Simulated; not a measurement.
# LiSi (doublet): the correlation ladder at distance Si1–Li2 = 3.869 Å, aug-cc-pVDZ

How much of the correlation energy of LiSi (doublet) does each wave-function method recover here?

Computed with an electronic-structure code, Gaussian basis. Level: aug-cc-pVDZ, core rule «outside noble gas», up to 6 orbitals frozen.

Plan: UHF; CCSD(T) on ROHF; CCSD(T) on UHF; BCCD(T) on ROHF; CISD as a restricted active space (open shells left free, so some higher excitations enter); CCSDT(Q) on ROHF; CCSDT(Q) on UHF; CASSCF and MRCISD+Q, 3 electrons in 3 orbitals; CASSCF and NEVPT2, 3 electrons in 3 orbitals; Full CI.

68 further runs of the same task are left out: 40 for a known fault of the program, 21 that didn't finish, 7 set aside as unsound or not needed. Runs told in other sessions of the task aren't counted.

## (1) The geometry

The geometry derives from a PBE0/def2-TZVP stationary point (not a proven minimum). One bond is set to the value named and the two fragments are kept rigid.

2 atoms, charge 0, spin multiplicity 2.

Atoms are counted from 1 here; the program's logs count them from 0.

No contacts short enough for the rule that draws bonds.

In the tables R marks a restricted open-shell determinant and U an unrestricted one; 'pair' is the active space of 3 electrons in 3 orbitals; energies count from the table's Hartree-Fock row.

## (2) UHF

The input, in.yaml:

```yaml
crystal:
  periodic: [false, false, false]
  atoms:
    - {symbol: Si, position_ang: [0.000000, 0.000000, 0.000000]}
    - {symbol: Li, position_ang: [0.000000, 0.000000, 3.869000]}
basis:
  gaussian: {orbitals: aug-cc-pVDZ}
magnetization: {spin_polarized: true, initial_magnetization: 1}
hamiltonian: {xc: hf}
output: {orbitals: {seedname: orbitals}}
```

On the command line:

```
$ dft run in.yaml --threads 1 --pin off --events-out ev --progress --plain --max-ram 2393MiB
```

Standard output:

```text
Functional definition: HF
  name "HF"
  cite "Fock, Z. Phys. 61, 126 (1930) doi:10.1007/BF01340294"
  parent pbe
  exchange = exact_x
  correlation = 0
478 factors; integrals over basis functions are off by at most 4.8e-4 eV
mean field evaluation 1: about -8061.2971 eV, gradient 3.3e0 eV
mean field evaluation 2: about -8061.3000 eV, gradient 3.3e0 eV
mean field evaluation 4: about -8061.7295 eV, gradient 1.4e0 eV
mean field evaluation 8: about -8061.4843 eV, gradient 1.2e-1 eV
mean field evaluation 16: about -8062.3418 eV, gradient 1.4e-5 eV
mean field evaluation 32: about -8062.3360 eV, gradient 6.6e-1 eV
mean field evaluation 64: about -8062.3418 eV, gradient 2.1e-5 eV
mean field evaluation 96: about -8061.7401 eV, gradient 1.3e0 eV
mean field evaluation 128: about -8062.0756 eV, gradient 1.1e-1 eV
mean field evaluation 160: about -8062.0710 eV, gradient 7.6e-1 eV
mean field evaluation 192: about -8062.3424 eV, gradient 3.3e-2 eV
mean field evaluation 224: about -8060.7429 eV, gradient 4.0e0 eV
mean field evaluation 256: about -8061.4842 eV, gradient 5.2e-4 eV
mean field evaluation 288: about -8057.6200 eV, gradient 8.5e0 eV
mean field evaluation 320: about -8062.0796 eV, gradient 1.3e-1 eV
mean field evaluation 352: about -8062.0484 eV, gradient 1.7e-1 eV
mean field -8062.34447527 eV, -296.2856946130 hartree, gradient 2.0e-5 eV, S^2 1.719305; 17 other end points of the search recorded, 0 dependent functions left out
reference -8062.34447527 eV, -296.2856946130 hartree; 9, 8 occupied and 41, 42 virtual orbitals, 478 factors
Total energy: -8062.34447527 eV, -296.2856946130 hartree
```

It took 2.3 s on 1 thread of Arm Neoverse V1, shared host.

From the report: ⟨S²⟩ of the determinant 1.719 (pure doublet: 0.75). The determinant of HF (⟨S²⟩ 1.72) is far from a pure spin state, so its energy mixes those of several spin states; that is harmless only where they are near-degenerate.

## (3) CCSD(T) on ROHF

The input, in.yaml:

```yaml
crystal:
  periodic: [false, false, false]
  atoms:
    - {symbol: Si, position_ang: [0.000000, 0.000000, 0.000000]}
    - {symbol: Li, position_ang: [0.000000, 0.000000, 3.869000]}
basis:
  gaussian: {orbitals: aug-cc-pVDZ}
magnetization: {spin_polarized: false, initial_magnetization: 1}
correlation: {method: ccsd_t, electrons: outside_noble_gas}
output: {forces: true}
```

Same command.

Standard output, cut to the lines that bear on the results:

```text
Functional definition: HF
  name "HF"
  cite "Fock, Z. Phys. 61, 126 (1930) doi:10.1007/BF01340294"
  parent pbe
[...]
478 factors; integrals over basis functions are off by at most 4.8e-4 eV
[...]
mean field -8061.38491825 eV, -296.2504315426 hartree, gradient 9.4e-7 eV, S^2 0.750000; 20 other end points of the search recorded, 0 dependent functions left out
[...]
determinant -8061.38491825 eV, -296.2504315426 hartree, with singles and doubles -8064.28523485 eV, -296.3570162118 hartree
determinant -8060.77108165 eV, -296.2278734637 hartree, with singles and doubles -8063.32733439 eV, -296.3218140194 hartree
determinant -8060.68083247 eV, -296.2245568675 hartree, with singles and doubles -8063.07811701 eV, -296.3126554494 hartree
determinant -8059.69073590 eV, -296.1881714897 hartree, with singles and doubles -8062.42785498 eV, -296.2887587606 hartree
[...]
determinant -8058.53839565 eV, -296.1458237667 hartree, with singles and doubles -8060.99836780 eV, -296.2362260756 hartree
unrestricted determinant -8062.34447527 eV, -296.2856946130 hartree, S^2 1.7193
6 core orbitals not correlated: weight in the atoms' cores, before any rotation towards them, 1.000 or more for the frozen orbitals, at most 0.000 for the correlated occupied ones
reference -8061.38491825 eV, -296.2504315426 hartree; 3, 2 occupied and 41, 42 virtual orbitals, 478 factors
second order -2.03694908 eV of doubles, -0.06548154 eV of singles
cycle   1  -2.86582355 eV  change   -2.6e-2 eV  update   4.4e-2
[...]
cycle  22  -2.90055158 eV  change   -1.6e-7 eV  update   2.1e-7
perturbative correction -0.14268693 eV, -0.0052436479 hartree
[...]
Total energy: -8064.42815676 eV, -296.3622684952 hartree
Atom 0 at     0.000000     0.000000     0.000000 Å, force     0.000000     0.000000     0.508660 eV/Å
Atom 1 at     0.000000     0.000000     3.869000 Å, force     0.000000    -0.000000    -0.508660 eV/Å
Dipole moment:    -0.000000    -0.000000     0.637189 e Å
```

Wall time 10 s (1 thread of Arm Neoverse V1, shared host).

From the report: correlation -3.0432 eV; T1 0.099; largest double amplitude 0.16.

## (4) CCSD(T) on UHF

in.yaml: that of step 3 with these lines changed.

```diff
@@ -7,3 +7,3 @@
   gaussian: {orbitals: aug-cc-pVDZ}
-magnetization: {spin_polarized: false, initial_magnetization: 1}
+magnetization: {spin_polarized: true, initial_magnetization: 1}
 correlation: {method: ccsd_t, electrons: outside_noble_gas}
```

The command is unchanged.

Standard output, cut to the lines that bear on the results:

```text
Functional definition: HF
  name "HF"
  cite "Fock, Z. Phys. 61, 126 (1930) doi:10.1007/BF01340294"
  parent pbe
[...]
478 factors; integrals over basis functions are off by at most 4.8e-4 eV
[...]
mean field -8062.34447527 eV, -296.2856946130 hartree, gradient 8.3e-9 eV, S^2 1.719306; 36 other end points of the search recorded, 0 dependent functions left out
determinant -8062.34447527 eV, -296.2856946130 hartree, with singles and doubles -8064.31887564 eV, -296.3582524883 hartree
determinant -8062.34253087 eV, -296.2856231574 hartree, with singles and doubles -8064.29230009 eV, -296.3572758548 hartree
determinant -8062.34179440 eV, -296.2855960928 hartree, with singles and doubles -8064.32308629 eV, -296.3584072267 hartree
determinant -8062.08360566 eV, -296.2761078314 hartree, with singles and doubles -8064.05976136 eV, -296.3487302140 hartree
[...]
determinant -8061.80727540 eV, -296.2659528819 hartree, with singles and doubles -8064.26713137 eV, -296.3563509211 hartree
6 core orbitals not correlated: weight in the atoms' cores, before any rotation towards them, 1.000 or more for the frozen orbitals, at most 0.000 for the correlated occupied ones
reference -8062.34179440 eV, -296.2855960928 hartree; 3, 2 occupied and 41, 42 virtual orbitals, 478 factors
second order -1.36073226 eV of doubles, -0.00000000 eV of singles
cycle   1  -1.99838528 eV  change    1.1e-6 eV  update   4.1e-6
[...]
cycle  14  -1.99837923 eV  change   -3.2e-7 eV  update   5.5e-7
perturbative correction -0.06645776 eV, -0.0024422776 hartree
[...]
Total energy: -8064.40663139 eV, -296.3614774525 hartree
Atom 0 at     0.000000     0.000000     0.000000 Å, force    -0.000000    -0.000000     0.493174 eV/Å
Atom 1 at     0.000000     0.000000     3.869000 Å, force     0.000000     0.000000    -0.493174 eV/Å
Dipole moment:    -0.000000     0.000004     0.611890 e Å
```

Run time: 18 s. Hardware: 1 thread of Arm Neoverse V1, shared host.

From the report: ⟨S²⟩ of the determinant 1.653 (pure doublet: 0.75); correlation -2.0648 eV; T1 0.081; largest double amplitude 0.06. The determinant of CCSD(T) (⟨S²⟩ 1.65) is far from a pure spin state, so its energy mixes those of several spin states; high orders of coupled cluster remove much of that, low ones don't.

## (5) BCCD(T) on ROHF

The input, in.yaml:

```yaml
crystal:
  periodic: [false, false, false]
  atoms:
    - {symbol: Si, position_ang: [0.000000, 0.000000, 0.000000]}
    - {symbol: Li, position_ang: [0.000000, 0.000000, 3.869000]}
basis:
  gaussian: {orbitals: aug-cc-pVDZ}
magnetization: {spin_polarized: false, initial_magnetization: 1}
correlation: {method: bccd_t, electrons: outside_noble_gas}
```

The command is unchanged.

Standard output, cut to the lines that bear on the results:

```text
Functional definition: HF
  name "HF"
  cite "Fock, Z. Phys. 61, 126 (1930) doi:10.1007/BF01340294"
  parent pbe
[...]
478 factors; integrals over basis functions are off by at most 4.8e-4 eV
[...]
mean field -8061.38491825 eV, -296.2504315426 hartree, gradient 9.4e-7 eV, S^2 0.750000; 20 other end points of the search recorded, 0 dependent functions left out
[...]
determinant -8061.38491825 eV, -296.2504315426 hartree, with singles and doubles -8064.28523485 eV, -296.3570162118 hartree
determinant -8060.77108165 eV, -296.2278734637 hartree, with singles and doubles -8063.32733439 eV, -296.3218140194 hartree
determinant -8060.68083247 eV, -296.2245568675 hartree, with singles and doubles -8063.07811701 eV, -296.3126554494 hartree
determinant -8059.69073590 eV, -296.1881714897 hartree, with singles and doubles -8062.42785498 eV, -296.2887587606 hartree
[...]
determinant -8058.97238881 eV, -296.1617727209 hartree, with singles and doubles -8061.42148929 eV, -296.2517755038 hartree
determinant -8058.53994014 eV, -296.1458805258 hartree, with singles and doubles -8060.92124104 eV, -296.2333917197 hartree
determinant -8058.53839565 eV, -296.1458237667 hartree, with singles and doubles -8060.99836780 eV, -296.2362260756 hartree
unrestricted determinant -8062.34447527 eV, -296.2856946130 hartree, S^2 1.7193
6 core orbitals not correlated: weight in the atoms' cores, before any rotation towards them, 1.000 or more for the frozen orbitals, at most 0.000 for the correlated occupied ones
reference -8061.38491825 eV, -296.2504315426 hartree; 3, 2 occupied and 41, 42 virtual orbitals, 478 factors
second order -2.03694908 eV of doubles, -0.06548154 eV of singles
cycle   1  -2.89805326 eV  change   -5.8e-2 eV  update   5.0e-2
[...]
cycle  20  -2.94661355 eV  change   -3.8e-7 eV  update   5.0e-6
perturbative correction -0.08494959 eV, -0.0031218399 hartree
Total energy: -8064.41648139 eV, -296.3618394333 hartree
```

Run time: 9 s. Hardware: 1 thread of Arm Neoverse V1, shared host.

From the report: correlation -3.0316 eV; largest double amplitude 0.07.

## (6) CISD as a restricted active space (open shells left free, so some higher excitations enter)

in.yaml: that of step 5 with these lines changed.

```diff
@@ -8,2 +8,2 @@
 magnetization: {spin_polarized: false, initial_magnetization: 1}
-correlation: {method: bccd_t, electrons: outside_noble_gas}
+correlation: {active_space: {ras: {orbitals: [2, 1, 41], electrons: 5, max_holes: 2, max_particles: 2}, fixed_orbitals: true}}
```

The command is unchanged.

Standard output, cut to the lines that bear on the results:

```text
Functional definition: HF
  name "HF"
  cite "Fock, Z. Phys. 61, 126 (1930) doi:10.1007/BF01340294"
  parent pbe
[...]
478 factors; integrals over basis functions are off by at most 4.8e-4 eV
[...]
mean field -8061.38491825 eV, -296.2504315426 hartree, gradient 9.4e-7 eV, S^2 0.750000; 16 other end points of the search recorded, 0 dependent functions left out
reference -8061.38491825 eV, -296.2504315426 hartree; 9, 8 occupied and 41, 42 virtual orbitals, 478 factors
state -8064.09395200 eV, -296.3499866968 hartree
Total energy: -8064.09395200 eV, -296.3499866968 hartree
```

Run time: 2.2 s. Hardware: 1 thread of Arm Neoverse V1, shared host.

From the report: 5,420 determinants.

## (7) CCSDT(Q) on ROHF

in.yaml: that of step 6 with these lines changed.

```diff
@@ -8,2 +8,2 @@
 magnetization: {spin_polarized: false, initial_magnetization: 1}
-correlation: {active_space: {ras: {orbitals: [2, 1, 41], electrons: 5, max_holes: 2, max_particles: 2}, fixed_orbitals: true}}
+correlation: {method: ccsdt_q, electrons: outside_noble_gas}
```

The command is unchanged.

Standard output, cut to the lines that bear on the results:

```text
Functional definition: HF
  name "HF"
  cite "Fock, Z. Phys. 61, 126 (1930) doi:10.1007/BF01340294"
  parent pbe
[...]
840 factors; integrals over basis functions are off by at most 1.9e-7 eV
[...]
mean field -8061.38491895 eV, -296.2504315684 hartree, gradient 9.5e-7 eV, S^2 0.750000; 20 other end points of the search recorded, 0 dependent functions left out
[...]
determinant -8061.38491895 eV, -296.2504315684 hartree, with singles and doubles -8064.28524160 eV, -296.3570164600 hartree
determinant -8060.77108304 eV, -296.2278735149 hartree, with singles and doubles -8063.32733879 eV, -296.3218141809 hartree
determinant -8060.68083428 eV, -296.2245569341 hartree, with singles and doubles -8063.07812192 eV, -296.3126556300 hartree
determinant -8059.69073948 eV, -296.1881716213 hartree, with singles and doubles -8062.42786939 eV, -296.2887592901 hartree
[...]
determinant -8058.97240061 eV, -296.1617731547 hartree, with singles and doubles -8061.42151121 eV, -296.2517763091 hartree
determinant -8058.53995866 eV, -296.1458812061 hartree, with singles and doubles -8060.92126745 eV, -296.2333926902 hartree
determinant -8058.53840351 eV, -296.1458240553 hartree, with singles and doubles -8060.99837891 eV, -296.2362264841 hartree
unrestricted determinant -8062.34447590 eV, -296.2856946360 hartree, S^2 1.7193
6 core orbitals not correlated: weight in the atoms' cores, before any rotation towards them, 1.000 or more for the frozen orbitals, at most 0.000 for the correlated occupied ones
reference -8061.38491895 eV, -296.2504315684 hartree; 3, 2 occupied and 41, 42 virtual orbitals, 840 factors
second order -2.03695911 eV of doubles, -0.06548155 eV of singles
cycle   1  -2.54894243 eV  change   -4.5e-1 eV  update   1.0e-1
[...]
cycle  35  -3.08933520 eV  change   -1.7e-7 eV  update   1.8e-7
perturbative correction -0.01358795 eV, -0.0004993478 hartree
Total energy: -8064.48784210 eV, -296.3644618909 hartree
```

It took 27 s on 1 thread of Arm Neoverse V1, shared host; peak memory 0.25 GiB.

From the report: correlation -3.1029 eV; T1 0.085; largest double amplitude 0.22.

(Continued in part 2 of 2.)
